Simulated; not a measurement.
In the unnamed program at the PBEsol level (PAW), V in the bcc (W type) structure (Im-3m) relaxes to a = 2.958 Å.

Electronic character: metallic (no gap). The magnetic state found is non-magnetic (starting moments vanished).

An equation-of-state fit gives a bulk modulus of 197 GPa. The relaxed-ion elastic constants in GPa are C11 = 293, C12 = 149, C44 = 21.5. The elastic constants imply a Debye temperature near 336 K.

Measured, for comparison: a (Å) 3.021 [static lattice; 0 K; as given in Daniel Mejia-Rodriguez, S. B. Trickey, Physical review. B. (2018), arXiv:1807.09216] against 2.958; B₀ (GPa) 161 [static lattice; 0 K; as given in H. Levämäki, M. P. J. Punkkinen, K. Kokko et al., Physical Review B (2014), arXiv:1402.3671] against 197; C11 (GPa) 232 [0 K or low temperature; 0 K; as given in Rui Wang, Xiaoxiao Ma, Linfeng Zhang et al., Physical Review Materials (2022), arXiv:2209.12322] against 293. The calculation is for a static lattice.

Symmetry was held in the PBEsol relaxation. The workflow began spin-polarised and lost its moments. As this level gives no gap, shear constants depend on the k-mesh and smearing (Fermi–Dirac, 0.1 eV here). On the denser mesh and wider smearing of the elastic run this cell carries a stress of 0.4 GPa.

Potentials: the later of the program's two PAW sets.
